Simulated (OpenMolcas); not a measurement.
# NF3 (SMILES FN(F)F) at O3LYP/ANO-RCC-VDZ (DKH2)

Aim: the vertical electron affinity of NF3 at O3LYP/ANO-RCC-VDZ (DKH2), from 2 runs. 

Program for the calculation: OpenMolcas 26.06.

**The experiment to reproduce.**

NIST CCCBDB quotes, for the gas: dipole moment 0.23 D.

The results are compared with them further down.

## (1) The system as given

NF3: 4 atoms, total charge 0, spin state singlet. SMILES: `FN(F)F`. The coordinates come from a PBE0-D4/def2-TZVP relaxation.

Bond lengths: F1–N2 1.360 Å, N2–F3 1.360 Å, N2–F4 1.360 Å. Angles: F1–N2–F3 102.1°, F1–N2–F4 102.1°, F3–N2–F4 102.1°.

## (2) The energy at O3LYP/ANO-RCC-VDZ (DKH2)

Contents of job.inp:

```
>>> EXPORT MOLCAS_PRINT=2

&gateway
 coord
 4
 bohr
 F      1.16031074     0.00064251     2.01620549
 N      0.66786701    -0.14012319    -0.50313958
 F     -1.20239494    -1.90199045    -0.59004809
 F     -0.62578281     2.04149003    -0.92301783
 basis=ANO-RCC-VDZ
 group=NoSym

&seward
 gridinput
 Grid=Fine
 End of Grid

&scf
 ksdft=O3LYP
 prorbitals=1 1
```

On the command line:

```
$ export MOLCAS_MEM=1860
$ pymolcas job.inp > job.log
```

Standard output:

```text
--- Start Module: gateway ---
[...]
--- Stop Module: gateway /rc=_RC_ALL_IS_WELL_ ---
--- Start Module: seward ---
[...]
      Basis functions           36
--- Stop Module: seward /rc=_RC_ALL_IS_WELL_ ---
[...]
--- Start Module: scf ---
[...]
       Convergence after  10 Iterations
[...]
::    Total KS-DFT energy                            -354.3267299876
[...]
      Total spin, S                                     0.0000000000
[...]
      Total electronic charge=   34.000000
      Total            charge=   -0.000000
[...]
      Dipole Moment (debye):
      Origin of the operator (angstrom)=   -0.0249    0.0052    0.0187
                   X=  2.0735E-01               Y= -4.3377E-02               Z= -1.5620E-01           Total=  2.6320E-01
      Quadrupole Moment (debye*angstrom):
[...]
--- Stop Module: scf /rc=_RC_ALL_IS_WELL_ ---
[...]
```

It took 3.9 s on 1 thread of Arm Neoverse V1, shared host; peak memory 0.38 GiB.

## (3) The doublet anion

Contents of job.input:

```
* F3N Kohn-Sham DFT
&GATEWAY
Coord
4
bohr
F      1.16031074     0.00064251     2.01620549
N      0.66786701    -0.14012319    -0.50313958
F     -1.20239494    -1.90199045    -0.59004809
F     -0.62578281     2.04149003    -0.92301783
Basis
ANO-RCC-VDZ
Group
NoSym
&SEWARD
GridInput
Grid=Fine
End of Grid
&SCF
UHF
Charge
-1
Spin
2
KSDFT
O3LYP
PrOrbitals
1 1
```

On the command line:

```
$ export MOLCAS_MEM=1860
$ pymolcas job.input > job.log
```

Standard output:

```text
--- Start Module: gateway ---
[...]
--- Stop Module: gateway /rc=_RC_ALL_IS_WELL_ ---
--- Start Module: seward ---
[...]
      Basis functions           36
--- Stop Module: seward /rc=_RC_ALL_IS_WELL_ ---
[...]
--- Start Module: scf ---
[...]
       Convergence after  19 Iterations
[...]
::    Total KS-DFT energy                            -354.2242571063
[...]
      Total spin, S                                     0.5008493571
[...]
      Total electronic charge=   35.000000
      Total            charge=   -1.000000
[...]
      Dipole Moment (debye):
      Origin of the operator (angstrom)=   -0.0249    0.0052    0.0187
                   X=  4.6338E-01               Y= -9.5051E-02               Z= -3.4910E-01           Total=  5.8790E-01
      Center of Charge (angstrom)
[...]
--- Stop Module: scf /rc=_RC_ALL_IS_WELL_ ---
[...]
```

It took 6.3 s on 1 thread of Arm Neoverse V1, shared host; peak memory 0.38 GiB.

## (4) Results

Level: O3LYP/ANO-RCC-VDZ (DKH2).

| quantity | value |
| --- | --- |
| singlet NF3: total energy | -354.32673 Eh |
| singlet NF3: dipole moment | 0.26 D |
| singlet NF3: HOMO energy | -9.66 eV |
| singlet NF3: LUMO energy | -1.22 eV |
| singlet NF3: HOMO–LUMO gap | 8.45 eV |
| doublet anion: total energy | -354.22426 Eh |
| doublet anion: HOMO energy (highest over α and β) | 6.79 eV |
| doublet anion: LUMO energy (lowest over α and β) | 8.19 eV |
| doublet anion: ⟨S²⟩ | 0.752 |
| vertical electron affinity (to the doublet anion) | -2.788 eV |

**Reading.** The anion lies 2.79 eV (269 kJ/mol) above the neutral: the electron isn't bound at this level, and such a value depends on the basis. Without diffuse functions anions come out too high. Mulliken charges (singlet NF3) run from -0.14 on F1 to +0.41 on N2. At O3LYP/ANO-RCC-VDZ: Experiment gives 0.23 D for the dipole moment (NIST CCCBDB), so the computed value is 0.03 D (14 %) too high. Mulliken charges (doublet anion) run from -0.37 on F3 to +0.12 on N2; they depend strongly on the basis. The HOMO (doublet anion) lies at positive energy, 6.79 eV; only total energies tell whether the electron is bound.
